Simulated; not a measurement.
We consider rock-salt RbI, described by PBEsol+SOC (PAW).

Run with plane-wave cutoff 520 eV, 8×8×8 k mesh, Fermi–Dirac smearing 0.01 eV, PAW data made under PBE.

Pressure at four volumes; x = ln(V/48.533 Å³). One pressure is withheld.

```
V (Å³/atom)        x  P (GPa)
-----------  -------  -------
45.621       -0.0619    0.797
48.533        0.0000   -0.001
50.474        0.0392   -0.392
51.445        0.0583        ?
```

Task: Pass a parabola P(x) through the three rows shown, estimate the bulk modulus and its pressure derivative near zero pressure, and predict the withheld pressure.

Result: Slopes between the rows: (-0.001 − (0.797))/(0.0000 − (-0.0619)) = -12.89 and (-0.392 − (-0.001))/(0.0392 − (0.0000)) = -9.97 GPa. Their difference over the span 0.1011 is c = 2.92/0.1011 = 28.9 GPa, so P(x) = 0.797 + (-12.89)(x − (-0.0619)) + 28.9 (x − (-0.0619))(x − (0.0000)). At the middle row B = −dP/dx = −[-12.89 + 28.9 × 0.0619] = 11.1 GPa, and B′ = dB/dP = 2c/B = 5.2. At x = 0.0583 the parabola gives -0.550 GPa; the run gives -0.553 GPa. The Birch–Murnaghan fit to the energies at all volumes has B0 = 11.0 GPa and B′ = 5.1.

Measured, for comparison: bulk modulus 13.1 GPa (4 K, no zero-point or thermal correction; as tabulated in Doll and Stoll (1998), arXiv:cond-mat/9801031). Computed less measured: bulk modulus -16 %.
